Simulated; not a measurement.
# OH (SMILES [OH]): levels of theory compared

Aim: a comparison of 6 runs (UHF/3-21G, UCAM-B3LYP/3-21G, UBHLYP/cc-pVDZ, UBLYP/cc-pVDZ, UCCSDT/cc-pVDZ, UCCSD/3-21G) of OH. 

Program for the calculation: unnamed code.

62 further runs of the same task are left out: 62 set aside as unsound or not needed.

**What is known from experiment.**

The best established values for the free radical concern the A ²Σ⁺–X ²Π transition. Comb-referenced laser-induced fluorescence on a cold molecular beam puts the v = 0 origin of A at 971954529.2 MHz for ¹⁶OH and at 973940524.8 MHz for ¹⁶OD, the latter with errors of 0.021 and 0.062 MHz [1]. These are origins of an effective Hamiltonian written in N². The stretch is softer in A than in X, so zero-point energy lowers the origin by roughly 280 cm⁻¹ in OH and 200 cm⁻¹ in OD relative to the difference between the potential minima.

For OD, a fit to earlier term values gives 32528.873 cm⁻¹, counted from the lowest X level [2]. This is about 42 cm⁻¹ above the beam value because the zero of energy differs.

The rotational constants of A (v = 0) are 508601.5809 ± 0.0053 MHz for OH and 271124.841 ± 0.013 MHz for OD [1]. For X (v = 0), a global fit from earlier work gives 555661.4693 and 296158.6891 MHz [1], while another set based on earlier data has 18.5504 and 9.8831 cm⁻¹ [2]. The two OH values differ by about 0.016 cm⁻¹, probably through the form of the Hamiltonian. The spin-orbit constant of X in OH, also from earlier data, is −139.0746 cm⁻¹ [2].

Hyperfine constants of A (v = 0) come from fits that join the beam lines to earlier splittings. For the proton, b_F is 772.077 ± 0.026 MHz and c is 161.732 ± 0.068 MHz; for the deuteron they are 118.468 ± 0.020 and 24.863 ± 0.056 MHz, with eQq₀ = 0.277 ± 0.026 MHz [1]. The ratios of H to D, near 6.5, are those expected from the nuclear moments.

The D ²Σ⁻ state was measured by vacuum-ultraviolet Fourier-transform absorption in discharges through water vapour and helium. Counted from the lowest X level, its v = 0 and v = 1 origins are 81798.3457 ± 0.0084 and 84361.745 ± 0.033 cm⁻¹ in OH, and 81904.8700 ± 0.0092 and 83813.5024 ± 0.0059 cm⁻¹ in OD [2]. The vibrational intervals are thus 2563.40 and 1908.63 cm⁻¹. In OD, B is 8.22893 ± 0.00045 cm⁻¹ for v = 0 and 8.0568 ± 0.0059 cm⁻¹ for v = 1 [2].

Matrix values are less direct. The OH stretch lies at 3548.5 cm⁻¹ in irradiated, carbon-doped solid argon at 10 K [4]. A harmonic frequency for the free radical should be roughly 190 cm⁻¹ higher, mostly through anharmonicity, with some 20 cm⁻¹ due to the matrix. In solid neon at 7 K, OH from photolysed trace water shows sharp lines at 308 and 283 nm [3], which match the 0–0 and 1–0 bands of A–X.

The most doubtful value for structural comparison is B = 15.201 ± 0.014 cm⁻¹ for D (v = 0) in OH, a locally perturbed level fitted with higher-order terms [2]. It is about two per cent below what mass scaling from OD gives.

Sources

[1] "Precision spectra of $A\, ^2\Sigma^+,v'=0 \leftarrow X\, ^2\Pi_{3/2},v''=0,J''=3/2$ transitions in $^{16}$OH and $^{16}$OD" (2018, arXiv:1805.10194)
[2] "High-resolution one-photon absorption spectroscopy of the $D\,{}^2\Sigma^- \leftarrow X\,{}^2\Pi$ system of radical OH and OD" (2017, arXiv:1709.02509)
[3] "Can neutral and ionized PAHs be carriers of the UV extinction bump and the diffuse interstellar bands?" (2011, arXiv:1108.2972)
[4] "Laboratory experiments on the low temperature formation of carbonaceous grains in the ISM" (2017, arXiv:1710.08445)

This is context; the session makes no direct comparison.

## Step 1: The molecule

OH has 2 atoms, charge 0, and is taken as a doublet. As SMILES, `[OH]`. The H2–O1 distance was set to 2.409 Å, away from the relaxed value.

## Step 2: A single-point energy at UHF/3-21G (run 1)

Input file molecule.yaml:

```yaml
crystal:
  periodic: [false, false, false]
  atoms:
    - {symbol: O, position_ang: [1.647053, -0.527311, 0.849706]}
    - {symbol: H, position_ang: [-0.411770, 0.131830, -0.212430]}
basis:
  gaussian: {orbitals: 3-21G.json}
accuracy: high
magnetization: {spin_polarized: true, initial_magnetization: 1}
hamiltonian: {xc: hf}
```

The basis set 3-21G is read from a file made from the Basis Set Exchange's data (not shown).

Run with:

```bash
$ dft run molecule.yaml --threads 1 --pin off --max-ram 2610MiB --events-out events.jsonl --progress --plain --runs-dir runs
```

What it wrote:

```text
Warning: RAYON_NUM_THREADS=1 ignored (pool sized by the plan → 1); use --threads N
Functional definition: HF
  name "HF"
  exchange = exact_x
  correlation = 0
144 factors; integrals over basis functions are off by at most 6.0e-9 eV
mean field evaluation 1: about -2028.5961 eV, gradient 1.9e1 eV
mean field evaluation 2: about -2028.5963 eV, gradient 1.9e1 eV
mean field evaluation 4: about -2033.7360 eV, gradient 1.1e1 eV
mean field evaluation 8: about -2035.3179 eV, gradient 1.0e1 eV
mean field evaluation 16: about -2037.8833 eV, gradient 1.8e-6 eV
mean field evaluation 32: about -2037.7928 eV, gradient 1.4e-2 eV
mean field evaluation 64: about -2036.5558 eV, gradient 2.5e0 eV
mean field evaluation 96: about -2037.8006 eV, gradient 1.6e-1 eV
mean field evaluation 128: about -2032.7698 eV, gradient 1.1e0 eV
mean field -2037.88328184 eV, -74.8908292807 hartree, gradient 2.2e-8 eV, S^2 1.729773; 5 other end points of the search recorded, 0 dependent functions left out
reference -2037.88328184 eV, -74.8908292807 hartree; 5, 4 occupied and 6, 7 virtual orbitals, 144 factors
Total energy: -2037.88328184 eV, -74.8908292807 hartree
```

Run time: 0.08 s. Hardware: 1 thread of Arm Neoverse V2, shared host.

## Step 3: A single-point energy at UCAM-B3LYP/3-21G (run 2)

Input file molecule.yaml:

```yaml
crystal:
  periodic: [false, false, false]
  atoms:
    - {symbol: O, position_ang: [1.647053, -0.527311, 0.849706]}
    - {symbol: H, position_ang: [-0.411770, 0.131830, -0.212430]}
basis:
  gaussian:
    orbitals: 3-21G.json
magnetization:
  spin_polarized: true
  initial_magnetization: 1
hamiltonian:
  xc: {name: CAM-B3LYP}
accuracy: high
```

The basis set 3-21G is read from a file made from the Basis Set Exchange's data (not shown).

Run with:

```bash
$ dft run molecule.yaml --threads 1 --pin off --max-ram 2610MiB --events-out events.jsonl --progress --plain --runs-dir runs
```

What it wrote (excerpt; [...] marks lines left out):

```text
Warning: RAYON_NUM_THREADS=1 ignored (pool sized by the plan → 1); use --threads N
Functional definition: CAM-B3LYP
  name "CAM-B3LYP"
[...]
144 factors; integrals over basis functions are off by at most 6.0e-9 eV
82 factors; integrals over basis functions are off by at most 1.5e-9 eV
[...]
mean field -2044.56739551 eV, -75.1364659275 hartree, gradient 7.3e-8 eV, S^2 1.675235; 2 other end points of the search recorded, 0 dependent functions left out
reference -2044.56740295 eV, -75.1364662008 hartree; 5, 4 occupied and 6, 7 virtual orbitals, 144 factors
Total energy: -2044.56740295 eV, -75.1364662008 hartree
```

Wall time 0.78 s (1 thread of Arm Neoverse V2, shared host).

Runs 3 to 5 aren't shown in full; the table further down has their settings and results.

## Step 4: A single-point energy at UCCSD/3-21G (run 6)

Input file run.yaml:

```yaml
basis:
  gaussian:
    orbitals: 3-21G.json
crystal:
  periodic: [false, false, false]
  atoms:
    - {symbol: O, position_ang: [1.647053, -0.527311, 0.849706]}
    - {symbol: H, position_ang: [-0.411770, 0.131830, -0.212430]}
magnetization:
  spin_polarized: true
  initial_magnetization: 1
correlation:
  method: ccsd
  frozen_orbitals: {H: 0, O: 1}
accuracy: high
scf:
  omitted_lower_state_checks: [cluster_reference, increment]
```

The basis set 3-21G is read from a file made from the Basis Set Exchange's data (not shown).

Run with:

```bash
$ dft run run.yaml --threads 1 --pin off --max-ram 2610MiB --events-out events.jsonl --progress --plain --runs-dir runs
```

What it wrote (excerpt; [...] marks lines left out):

```text
Warning: RAYON_NUM_THREADS=1 ignored (pool sized by the plan → 1); use --threads N
Functional definition: HF
  name "HF"
[...]
144 factors; integrals over basis functions are off by at most 6.0e-9 eV
[...]
mean field -2037.88328184 eV, -74.8908292807 hartree, gradient 2.2e-8 eV, S^2 1.729773; 14 other end points of the search recorded, 0 dependent functions left out
1 core orbitals not correlated: weight in the atoms' cores, before any rotation towards them, 1.000 or more for the frozen orbitals, at most 0.000 for the correlated occupied ones
reference -2037.88328184 eV, -74.8908292807 hartree; 4, 3 occupied and 6, 7 virtual orbitals, 144 factors
second order -1.36712231 eV of doubles, -0.00000000 eV of singles
cycle   1  -1.50926252 eV  change   -1.4e-1 eV  update   1.6e-2
[...]
cycle  30  -1.56153880 eV  change   1.9e-10 eV  update  1.8e-10
Total energy: -2039.44482064 eV, -74.9482147732 hartree
Checks for a lower state left out: cluster_reference, increment
```

Wall time 0.24 s (1 thread of Arm Neoverse V2, shared host).

## Step 5: All runs side by side

```
run             level  frozen core orbitals  energy (Eh)   ⟨S²⟩  wall time
  1         UHF/3-21G                     –   -74.890829  1.730     0.08 s
  2  UCAM-B3LYP/3-21G                     –   -75.136466  1.675     0.78 s
  3    UBHLYP/cc-pVDZ                     –   -75.554210  1.696        2 s
  4     UBLYP/cc-pVDZ                     –   -75.561192  1.570      1.4 s
  5    UCCSDT/cc-pVDZ                     1   -75.413037  1.732      1.3 s
  6       UCCSD/3-21G                     1   -74.948215  1.730     0.24 s
```

## Step 6: What came out

| quantity | value |
| --- | --- |
| run 6: total energy | -74.94821 Eh |
| run 6: correlation energy (1 core orbital frozen) | -57.4 mEh |
| run 6: ⟨S²⟩ of the reference determinant | 1.730 |
| run 6: T1 diagnostic | 0.012 |

In words: Totals of different functionals can't be ranked against each other. Spin contamination of the reference: run 5 ⟨S²⟩ = 1.73, run 1 ⟨S²⟩ = 1.73, run 6 ⟨S²⟩ = 1.73, run 3 ⟨S²⟩ = 1.70, run 2 ⟨S²⟩ = 1.68, run 4 ⟨S²⟩ = 1.57. Where it is this large, the reference is a mixture of spin states, and values that rest on it are in doubt. All runs together took 5.9 s, the longest 2 s.
